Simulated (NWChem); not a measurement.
**CH5N (SMILES CN) at BLYP/aug-cc-pVDZ**

Aim: energy and gradient of CH5N. 

Program for the calculation: NWChem 7.3.0.

## (1) Starting point

CH5N has 7 atoms, charge 0, and is taken as a singlet. SMILES: `CN`. The shape is that of a PBE0-D4/def2-TZVP optimisation.

Bond lengths: C1–N2 1.453 Å, C1–H3 1.100 Å, C1–H4 1.092 Å, C1–H5 1.092 Å, N2–H6 1.012 Å, N2–H7 1.012 Å. Angles: C1–N2–H6 110.6°, C1–N2–H7 110.6°, N2–C1–H3 115.4°, N2–C1–H4 109.4°, N2–C1–H5 109.4°, H6–N2–H7 106.7°, H3–C1–H4 107.7°, H3–C1–H5 107.7°, H4–C1–H5 106.9°.

## (2) Energy and gradient at BLYP/aug-cc-pVDZ

The input, mol.nw:

```
start mol
title "CH5N gradient"
memory 2200 mb
charge 0

geometry units angstroms noautosym nocenter noautoz
  C    -0.473800   -0.138400   -0.281500
  N     0.801600    0.390900    0.170500
  H    -0.984400   -0.806400    0.427500
  H    -0.327200   -0.690700   -1.212500
  H    -1.150500    0.689300   -0.505500
  H     1.448000   -0.360600    0.373500
  H     0.686300    0.915800    1.027900
end

basis spherical bse
  * library aug-cc-pVDZ
end

dft
  xc becke88 lyp
  grid fine
  convergence energy 1e-08
  iterations 100
  mulliken
end

task dft gradient
```

On the command line:

```
$ nwchem mol.nw > mol.out
```

**Question.** What will come out? Wanted: total energy; dipole moment; HOMO energy; LUMO energy; HOMO–LUMO gap; largest force on an atom.

Answer, from the run:

Level: BLYP/aug-cc-pVDZ.

| quantity | value |
| --- | --- |
| total energy | -95.81788 Eh |
| dipole moment | 1.27 D |
| HOMO energy | -5.29 eV |
| LUMO energy | -0.66 eV |
| HOMO–LUMO gap | 4.64 eV |
| largest force on an atom | 0.623 eV/Å |

The largest force is 0.62 eV/Å: the shape isn't a stationary point for this species at this level. The measured dipole moment is 1.31 D (NIST CCCBDB); the computed value is 0.04 D (3 %) too low.

**Sources of the measured values.**

NIST CCCBDB quotes, for the gas: dipole moment 1.31 D.

Cost: the NWChem run behind this (7 atoms in its input) took 30 s of wall time on one thread of Intel Xeon Platinum 8175M (Skylake/Cascade Lake). The host was shared with other jobs.
